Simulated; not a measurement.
Zinc-blende MgTe (metastable phase): LDA at its full settings (plane-wave cutoff 520 eV, 10×10×10 k mesh, Fermi–Dirac smearing 0.01 eV, scalar-relativistic PAW data made under PBE) and at cheaper ones, in a cell of 2 atoms with Γ-centred meshes.

| level and setting | equilibrium lattice constant a (Å) | bulk modulus B0 (GPa) |
|---|---|---|
| LDA | 6.368 | 38.7 |
| LDA (2×2×2 k mesh) | 6.538 | 33.7 |
| LDA (4×4×4 k mesh) | 6.377 | 38.6 |

Largest shifts from the full settings: lattice constant a +2.67 % (LDA (2×2×2 k mesh)), against a difference of -0.81 % of the full result from the reference 6.42 ± 0.005 Å (measured, room temperature, no zero-point or thermal correction, from epitaxial CdTe/MgTe superlattices; as tabulated in Lucero et al. (2012), arXiv:1111.4515); bulk modulus -12.9 % (LDA (2×2×2 k mesh)).

The program's density-functional and Hartree–Fock values are scalar-relativistic unless marked +SOC, with PAW data made under PBE.

Run with cheap settings on purpose, which may leave them unconverged: LDA (2×2×2 k mesh), LDA (4×4×4 k mesh).

The program is an electronic-structure code.
